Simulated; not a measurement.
GdPd₃: computed property card

GdPd$_{3}$:
```
GdPd3
1.0
    4.11351     0.00000     0.00000
    0.00000     4.11351     0.00000
    0.00000     0.00000     4.11351
Gd Pd
1 3
Direct
  0.00000   0.00000   0.00000
  0.00000   0.50000   0.50000
  0.50000   0.00000   0.50000
  0.50000   0.50000   0.00000
```
The run is spin-polarised; directions of the spins, atom by atom: ↓ 0 0 0.

Space group Pm-3m (No. 221), Cu3Au type; conventional cell a = 4.1135 Å, b = 4.1135 Å, c = 4.1135 Å, α = 90.00°, β = 90.00°, γ = 90.00°.

Method: r²SCAN in a plane-wave PAW code. The cell and atoms are relaxed at this level. Other levels are named where they apply.

**Cell and energy**

```yaml
volume_per_atom: 17.40 Å³
density: 11.37 g/cm³
Formation energy from the elements (no fitted shifts): -861 meV/atom
```

**Electronic structure**

```yaml
electronic_character: metallic (no gap)
Density of states at the Fermi level: 0.27 states/eV per atom (mean over ±0.08 eV)
```

**Magnetism**

```yaml
magnetic_order: ferromagnetic
net_moment: 1.78 μB per atom
```

Measured values beside these (the calculation is for a static lattice, so differences also hold thermal and zero-point effects unless the basis says static lattice):

```tsv
quantity	measured	r²SCAN	basis and source
ΔH_f (eV/atom)	-0.83	-0.86	room temperature; 298 K; as given in Amanda Wang, Ryan Kingsbury, Matthew McDermott et al., Scientific Reports (2021), doi:10.1038/s41598-021-94550-5
```

The first step of the workflow began from a Materials Project structure, measured or hypothetical; the Crystallography Open Database files this formula in space group No. 221, but the cells were not matched. Whether it is the stable phase at ambient conditions was not checked. The cell was relaxed with r²SCAN under the symmetry of its start; its stability against distortions is not shown here. The final state is ferromagnetic, kept from 4 collinear starts that came out nearly equal in energy on coarse meshes. An antiferromagnetic order in a doubled cell, q = (0 0 1)/2, was marginally the lowest there, so the ferromagnetic order is not a predicted ground state. Caveat: open 4f shells can settle in a state that is not the lowest. Other orbital occupations within this spin state were not tried. No Hubbard U is applied. The references are the lowest solids computed at this level, not always the standard phases. Scalar-relativistic: spin–orbit coupling is off unless named, which matters more the heavier the elements.

Potentials: the later of the program's two PAW sets.
